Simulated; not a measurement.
# AlBH (doublet): correlated methods under varied settings at a displaced geometry (v2), part 2 of 2

Gaussian basis; the settings change from run to run. Earlier steps stand in the parts before.

## 7. MP2 on UHF/6-31G

The input, in.yaml:

```yaml
crystal:
  periodic: [false, false, false]
  atoms:
    - {symbol: B, position_ang: [0.116945, -0.143997, 1.507771]}
    - {symbol: Al, position_ang: [-0.047929, 0.099981, -0.543884]}
    - {symbol: H, position_ang: [0.028691, -1.131912, -1.612883]}
basis:
  gaussian: {orbitals: 6-31G}
magnetization: {spin_polarized: true, initial_magnetization: 1}
hamiltonian: {pseudopotentials: {relativity: scalar}}
correlation: {method: mp2, electrons: all}
scf: {lower_state_search: light}
```

Command:

```
> dft run in.yaml --threads 1 --pin off --events-out ev --progress --plain --max-ram 2393MiB
```

The log of the run:

```text
Functional definition: HF
  name "HF"
  cite "Fock, Z. Phys. 61, 126 (1930) doi:10.1007/BF01340294"
  parent pbe
  exchange = exact_x
  correlation = 0
296 factors; integrals over basis functions are off by at most 1.5e-4 eV
mean field evaluation 1: about -7273.8300 eV, gradient 6.5e0 eV
mean field evaluation 2: about -7273.8494 eV, gradient 6.5e0 eV
mean field evaluation 4: about -7274.6522 eV, gradient 1.1e0 eV
mean field evaluation 8: about -7274.6725 eV, gradient 2.8e-1 eV
mean field evaluation 16: about -7275.9133 eV, gradient 8.4e-6 eV
mean field evaluation 32: about -7275.9133 eV, gradient 9.5e-3 eV
mean field evaluation 64: about -7275.9108 eV, gradient 1.9e-1 eV
mean field evaluation 96: about -7275.4967 eV, gradient 2.3e-1 eV
mean field evaluation 128: about -7275.4370 eV, gradient 2.7e-6 eV
mean field evaluation 160: about -7274.6244 eV, gradient 1.1e0 eV
mean field evaluation 192: about -7274.6887 eV, gradient 1.1e-5 eV
mean field -7275.91331762 eV, -267.3848826313 hartree, gradient 3.6e-6 eV, S^2 1.659460; 16 other end points of the search recorded, 0 dependent functions left out
reference -7275.91331762 eV, -267.3848826313 hartree; 10, 9 occupied and 14, 15 virtual orbitals, 296 factors
second order -1.39993579 eV of doubles, -0.00000000 eV of singles
Total energy: -7277.31325341 eV, -267.4363293226 hartree
Relativity: scalar
```

It took 0.76 s on 1 thread of AMD EPYC 7B13, shared host.

From the report: ⟨S²⟩ of the determinant 1.659 (pure doublet: 0.75). The determinant of MP2 (⟨S²⟩ 1.66) is far from a pure spin state, so its energy mixes those of several spin states; that is harmless only where they are near-degenerate.

## 8. HF (UHF)/cc-pVDZ

The input, in.yaml:

```yaml
crystal:
  periodic: [false, false, false]
  atoms:
    - {symbol: B, position_ang: [0.116945, -0.143997, 1.507771]}
    - {symbol: Al, position_ang: [-0.047929, 0.099981, -0.543884]}
    - {symbol: H, position_ang: [0.028691, -1.131912, -1.612883]}
basis:
  gaussian: {orbitals: cc-pVDZ}
magnetization: {spin_polarized: true, initial_magnetization: 1}
hamiltonian: {xc: hf}
output: {orbitals: {seedname: orbitals}}
```

The command is unchanged.

The log of the run:

```text
Functional definition: HF
  name "HF"
  cite "Fock, Z. Phys. 61, 126 (1930) doi:10.1007/BF01340294"
  parent pbe
  exchange = exact_x
  correlation = 0
357 factors; integrals over basis functions are off by at most 1.1e-3 eV
mean field evaluation 1: about -7264.1838 eV, gradient 6.2e0 eV
mean field evaluation 2: about -7264.2072 eV, gradient 6.3e0 eV
mean field evaluation 4: about -7264.9164 eV, gradient 1.1e0 eV
mean field evaluation 8: about -7264.9625 eV, gradient 5.5e-1 eV
mean field evaluation 16: about -7266.0949 eV, gradient 6.6e-3 eV
mean field evaluation 32: about -7266.0200 eV, gradient 5.9e-1 eV
mean field evaluation 64: about -7266.0069 eV, gradient 2.8e-1 eV
mean field evaluation 96: about -7265.1400 eV, gradient 1.7e0 eV
mean field evaluation 128: about -7263.7034 eV, gradient 8.9e0 eV
mean field evaluation 160: about -7265.7989 eV, gradient 1.5e-3 eV
mean field evaluation 192: about -7264.1515 eV, gradient 3.3e0 eV
mean field evaluation 224: about -7264.9541 eV, gradient 5.9e-2 eV
mean field evaluation 256: about -7264.9896 eV, gradient 4.8e-1 eV
mean field -7266.09485322 eV, -267.0240607197 hartree, gradient 3.3e-6 eV, S^2 1.664495; 7 other end points of the search recorded, 0 dependent functions left out
reference -7266.09485322 eV, -267.0240607197 hartree; 10, 9 occupied and 27, 28 virtual orbitals, 357 factors
Total energy: -7266.09485322 eV, -267.0240607197 hartree
```

Wall time 0.88 s (1 thread of AMD EPYC 7B13, shared host).

From the report: ⟨S²⟩ of the determinant 1.664 (pure doublet: 0.75). The determinant of HF (⟨S²⟩ 1.66) is far from a pure spin state, so its energy mixes those of several spin states; that is harmless only where they are near-degenerate.

## 9. CCSD(T)/6-31G

in.yaml, as its differences from that of step 8:

```diff
@@ -7,5 +7,7 @@
 basis:
-  gaussian: {orbitals: cc-pVDZ}
+  gaussian: {orbitals: 6-31G}
 magnetization: {spin_polarized: true, initial_magnetization: 1}
-hamiltonian: {xc: hf}
-output: {orbitals: {seedname: orbitals}}
+hamiltonian: {xc: {name: B3LYP}, pseudopotentials: {relativity: scalar}}
+correlation: {method: ccsd_t, electrons: outside_noble_gas}
+accuracy: high
+scf: {lower_state_search: off}
```

The command is unchanged.

The log of the run:

```text
Functional definition: B3LYP
  name "B3LYP"
  cite "Stephens, Devlin, Chabalowski & Frisch, J. Phys. Chem. 98, 11623 (1994) doi:10.1021/j100096a001"
  cite "Becke, Phys. Rev. A 38, 3098 (1988) doi:10.1103/PhysRevA.38.3098"
  cite "Lee, Yang & Parr, Phys. Rev. B 37, 785 (1988) doi:10.1103/PhysRevB.37.785"
  cite "Vosko, Wilk & Nusair, Can. J. Phys. 58, 1200 (1980) doi:10.1139/p80-159"
  parameter a0 = 0.2
  parameter ax = 0.72
  parameter ac = 0.81
  exchange = (1 - a0 - ax)*slater_x + ax*b88_x + a0*exact_x
  correlation = (1 - ac)*vwn_rpa_c + ac*lyp_c
these checks for a lower state are left out or cut short: stability, starts, cluster_reference, orbital_swaps, neighbouring_geometries, increment
532 factors; integrals over basis functions are off by at most 3.7e-9 eV
mean field evaluation 1: about -7293.9100 eV, gradient 7.1e0 eV
mean field evaluation 2: about -7293.9343 eV, gradient 7.0e0 eV
mean field evaluation 4: about -7294.1828 eV, gradient 4.7e0 eV
mean field evaluation 8: about -7294.4619 eV, gradient 2.8e-1 eV
mean field evaluation 16: about -7294.5992 eV, gradient 1.5e-2 eV
mean field -7294.59925492 eV, -268.0715781615 hartree, gradient 2.3e-8 eV, S^2 1.310788; 0 other end points of the search recorded, 0 dependent functions left out
6 core orbitals not correlated: weight in the atoms' cores, before any rotation towards them, 1.000 or more for the frozen orbitals, at most 0.000 for the correlated occupied ones
reference -7275.19552373 eV, -267.3585041926 hartree; 4, 3 occupied and 14, 15 virtual orbitals, 532 factors
second order -1.90682460 eV of doubles, -0.23317495 eV of singles
cycle   1  -2.47291050 eV  change   -3.3e-1 eV  update   7.3e-2
cycle   2  -2.68469020 eV  change   -2.1e-1 eV  update   3.4e-2
cycle   3  -2.72871702 eV  change   -4.4e-2 eV  update   1.7e-2
cycle   4  -2.73887151 eV  change   -1.0e-2 eV  update   1.1e-2
cycle   5  -2.74523624 eV  change   -6.4e-3 eV  update   7.7e-3
cycle   6  -2.74825488 eV  change   -3.0e-3 eV  update   5.4e-3
cycle   7  -2.75001201 eV  change   -1.8e-3 eV  update   3.6e-3
cycle   8  -2.75165419 eV  change   -1.6e-3 eV  update   2.5e-3
cycle   9  -2.75173718 eV  change   -8.3e-5 eV  update   2.0e-3
cycle  10  -2.75244566 eV  change   -7.1e-4 eV  update   1.7e-3
cycle  11  -2.75326331 eV  change   -8.2e-4 eV  update   1.2e-3
cycle  12  -2.75366449 eV  change   -4.0e-4 eV  update   8.3e-4
cycle  13  -2.75340447 eV  change    2.6e-4 eV  update   5.5e-4
cycle  14  -2.75331548 eV  change    8.9e-5 eV  update   3.3e-4
cycle  15  -2.75337999 eV  change   -6.5e-5 eV  update   1.9e-4
cycle  16  -2.75345921 eV  change   -7.9e-5 eV  update   1.0e-4
cycle  17  -2.75347095 eV  change   -1.2e-5 eV  update   6.1e-5
cycle  18  -2.75343497 eV  change    3.6e-5 eV  update   3.0e-5
cycle  19  -2.75341918 eV  change    1.6e-5 eV  update   1.4e-5
cycle  20  -2.75341806 eV  change    1.1e-6 eV  update   7.3e-6
cycle  21  -2.75341940 eV  change   -1.3e-6 eV  update   4.4e-6
cycle  22  -2.75341873 eV  change    6.8e-7 eV  update   3.3e-6
cycle  23  -2.75341766 eV  change    1.1e-6 eV  update   2.5e-6
cycle  24  -2.75341654 eV  change    1.1e-6 eV  update   1.9e-6
cycle  25  -2.75341601 eV  change    5.3e-7 eV  update   1.4e-6
cycle  26  -2.75341559 eV  change    4.2e-7 eV  update   1.1e-6
cycle  27  -2.75341517 eV  change    4.3e-7 eV  update   8.0e-7
cycle  28  -2.75341494 eV  change    2.3e-7 eV  update   5.5e-7
cycle  29  -2.75341489 eV  change    5.3e-8 eV  update   3.4e-7
cycle  30  -2.75341481 eV  change    7.4e-8 eV  update   2.1e-7
cycle  31  -2.75341478 eV  change    3.1e-8 eV  update   1.5e-7
cycle  32  -2.75341473 eV  change    5.7e-8 eV  update   1.0e-7
cycle  33  -2.75341475 eV  change   -2.6e-8 eV  update   6.7e-8
cycle  34  -2.75341478 eV  change   -2.4e-8 eV  update   5.0e-8
cycle  35  -2.75341477 eV  change    3.1e-9 eV  update   4.0e-8
cycle  36  -2.75341480 eV  change   -2.4e-8 eV  update   3.4e-8
cycle  37  -2.75341493 eV  change   -1.4e-7 eV  update   1.6e-7
cycle  38  -2.75341499 eV  change   -5.2e-8 eV  update   1.0e-7
cycle  39  -2.75341504 eV  change   -5.0e-8 eV  update   5.5e-8
cycle  40  -2.75341508 eV  change   -4.0e-8 eV  update   3.5e-8
cycle  41  -2.75341509 eV  change   -1.5e-8 eV  update   2.3e-8
cycle  42  -2.75341510 eV  change   -7.3e-9 eV  update   1.5e-8
cycle  43  -2.75341511 eV  change   -7.7e-9 eV  update   7.9e-9
cycle  44  -2.75341511 eV  change   -4.2e-9 eV  update   4.6e-9
cycle  45  -2.75341511 eV  change  -4.5e-10 eV  update   2.3e-9
cycle  46  -2.75341511 eV  change  -7.0e-11 eV  update   1.2e-9
cycle  47  -2.75341511 eV  change  -4.5e-11 eV  update  5.5e-10
perturbative correction -0.11036010 eV, -0.0040556589 hartree
Total energy: -7278.05929895 eV, -267.4637459905 hartree
Relativity: scalar
Checks for a lower state left out: stability, starts, cluster_reference, orbital_swaps, neighbouring_geometries, increment
```

Run time: 1.8 s. Hardware: 1 thread of AMD EPYC 7B13, shared host.

From the report: ⟨S²⟩ of the determinant 1.311 (pure doublet: 0.75); correlation -2.8638 eV; T1 0.024; largest double amplitude 0.12. The determinant of CCSD(T) (⟨S²⟩ 1.31) is far from a pure spin state, so its energy mixes those of several spin states; high orders of coupled cluster remove much of that, low ones don't. The orbitals are Kohn-Sham ones, so correlation energy and T1 don't compare with those on Hartree-Fock orbitals.

## 10. CCSD(T) on UHF/6-31G*

The input, in.yaml:

```yaml
crystal:
  periodic: [false, false, false]
  atoms:
    - {symbol: B, position_ang: [0.116945, -0.143997, 1.507771]}
    - {symbol: Al, position_ang: [-0.047929, 0.099981, -0.543884]}
    - {symbol: H, position_ang: [0.028691, -1.131912, -1.612883]}
basis:
  gaussian: {orbitals: "6-31G*"}
magnetization: {spin_polarized: true, initial_magnetization: 1}
correlation: {method: ccsd_t, electrons: all}
scf: {lower_state_search: off}
output: {forces: true}
```

The command is unchanged.

The log of the run:

```text
Functional definition: HF
  name "HF"
  cite "Fock, Z. Phys. 61, 126 (1930) doi:10.1007/BF01340294"
  parent pbe
  exchange = exact_x
  correlation = 0
these checks for a lower state are left out or cut short: starts, cluster_reference, orbital_swaps, neighbouring_geometries, increment
336 factors; integrals over basis functions are off by at most 1.3e-3 eV
mean field evaluation 1: about -7263.3655 eV, gradient 7.1e0 eV
mean field evaluation 2: about -7263.3755 eV, gradient 7.1e0 eV
mean field evaluation 4: about -7264.2614 eV, gradient 1.3e0 eV
mean field evaluation 8: about -7264.2975 eV, gradient 5.4e-1 eV
mean field evaluation 16: about -7265.5352 eV, gradient 8.7e-3 eV
mean field -7265.53522286 eV, -267.0034946835 hartree, gradient 3.1e-6 eV, S^2 1.666949; 0 other end points of the search recorded, 0 dependent functions left out
reference -7265.53522286 eV, -267.0034946835 hartree; 10, 9 occupied and 26, 27 virtual orbitals, 336 factors
second order -2.36242407 eV of doubles, -0.00000000 eV of singles
cycle   1  -2.82725361 eV  change   -4.6e-1 eV  update   7.5e-2
cycle   2  -3.11237636 eV  change   -2.9e-1 eV  update   4.5e-2
cycle   3  -3.18331793 eV  change   -7.1e-2 eV  update   2.8e-2
cycle   4  -3.21774227 eV  change   -3.4e-2 eV  update   1.7e-2
cycle   5  -3.24093200 eV  change   -2.3e-2 eV  update   1.1e-2
cycle   6  -3.24824944 eV  change   -7.3e-3 eV  update   7.1e-3
cycle   7  -3.25287071 eV  change   -4.6e-3 eV  update   5.4e-3
cycle   8  -3.25939789 eV  change   -6.5e-3 eV  update   4.0e-3
cycle   9  -3.26035290 eV  change   -9.6e-4 eV  update   3.1e-3
cycle  10  -3.26356622 eV  change   -3.2e-3 eV  update   2.3e-3
cycle  11  -3.26595712 eV  change   -2.4e-3 eV  update   1.5e-3
cycle  12  -3.26664967 eV  change   -6.9e-4 eV  update   9.9e-4
cycle  13  -3.26638749 eV  change    2.6e-4 eV  update   6.1e-4
cycle  14  -3.26615298 eV  change    2.3e-4 eV  update   3.2e-4
cycle  15  -3.26634840 eV  change   -2.0e-4 eV  update   1.8e-4
cycle  16  -3.26650935 eV  change   -1.6e-4 eV  update   1.0e-4
cycle  17  -3.26652292 eV  change   -1.4e-5 eV  update   5.6e-5
cycle  18  -3.26649748 eV  change    2.5e-5 eV  update   4.0e-5
cycle  19  -3.26645610 eV  change    4.1e-5 eV  update   2.4e-5
cycle  20  -3.26645583 eV  change    2.7e-7 eV  update   1.2e-5
cycle  21  -3.26645917 eV  change   -3.3e-6 eV  update   7.9e-6
cycle  22  -3.26646181 eV  change   -2.6e-6 eV  update   5.0e-6
cycle  23  -3.26646035 eV  change    1.5e-6 eV  update   3.2e-6
cycle  24  -3.26645913 eV  change    1.2e-6 eV  update   2.5e-6
cycle  25  -3.26645874 eV  change    3.9e-7 eV  update   2.0e-6
cycle  26  -3.26645868 eV  change    6.2e-8 eV  update   1.7e-6
cycle  27  -3.26645763 eV  change    1.1e-6 eV  update   1.4e-6
cycle  28  -3.26645641 eV  change    1.2e-6 eV  update   9.0e-7
cycle  29  -3.26645529 eV  change    1.1e-6 eV  update   6.3e-7
cycle  30  -3.26645464 eV  change    6.5e-7 eV  update   4.6e-7
cycle  31  -3.26645414 eV  change    5.0e-7 eV  update   3.1e-7
cycle  32  -3.26645399 eV  change    1.5e-7 eV  update   1.9e-7
cycle  33  -3.26645395 eV  change    3.4e-8 eV  update   1.3e-7
cycle  34  -3.26645388 eV  change    7.2e-8 eV  update   9.0e-8
perturbative correction -0.15206167 eV, -0.0055881632 hartree
the calculation of the forces begins
Total energy: -7268.95373841 eV, -267.1291228126 hartree
Atom 0 at     0.116945    -0.143997     1.507771 Å, force     0.031433    -0.119813     0.258611 eV/Å
Atom 1 at    -0.047929     0.099981    -0.543884 Å, force    -0.038091     0.069135    -0.450914 eV/Å
Atom 2 at     0.028691    -1.131912    -1.612883 Å, force     0.006658     0.050678     0.192303 eV/Å
Dipole moment:    -0.026584     0.147705    -0.134857 e Å
Checks for a lower state left out: starts, cluster_reference, orbital_swaps, neighbouring_geometries, increment
```

Wall time 6.5 s (1 thread of AMD EPYC 7B13, shared host).

From the report: ⟨S²⟩ of the determinant 1.667 (pure doublet: 0.75); correlation -3.4185 eV; T1 0.044; largest double amplitude 0.10. The determinant of CCSD(T) (⟨S²⟩ 1.67) is far from a pure spin state, so its energy mixes those of several spin states; high orders of coupled cluster remove much of that, low ones don't.

## 11. All runs side by side

| level | correlated | functions | energy (eV) | time |
| --- | --- | --- | --- | --- |
| HF (UHF)/def2-mTZVP |  | 44 | -7266.0953 | 1 s |
| MRCISD+Q(relaxed)(3,3)/6-31G (excited root 1 of an average) | outside noble gas | 24 | -7266.9280 | 1.7 s |
| HF (UHF)/def2-SVPD |  | 52 | -7263.3269 | 1.8 s |
| CASSCF(7,5)/STO-3G (excited root 2 of an average, beside a point charge) |  | 15 | -7173.9260 | 0.51 s |
| NEVPT2(5,7)/def2-mTZVP (mean of several states) | outside noble gas | 44 | -7268.2224 | 6.5 s |
| MP2 on UHF/6-31G (relativity set) | all | 24 | -7277.3133 | 0.76 s |
| HF (UHF)/cc-pVDZ |  | 37 | -7266.0949 | 0.88 s |
| CCSD(T)/6-31G (on B3LYP orbitals, relativity set) | outside noble gas | 24 | -7278.0593 | 1.8 s |
| CCSD(T) on UHF/6-31G* | all | 36 | -7268.9537 | 6.5 s |

## 12. Results

What follows sums up all 2 parts.

| quantity | value |
| --- | --- |
| runs | 9 |
| quickest | CASSCF(7,5)/STO-3G (excited root 2 of an average, beside a point charge), 0.51 s |
| slowest | NEVPT2(5,7)/def2-mTZVP (mean of several states), 6.5 s |

Total energies in different bases, with other cores or another treatment of relativity can't be set against each other. NEVPT2(5,7)/def2-mTZVP (mean of several states) took 13 times as long as CASSCF(7,5)/STO-3G (excited root 2 of an average, beside a point charge); the jobs differ in more than the method.
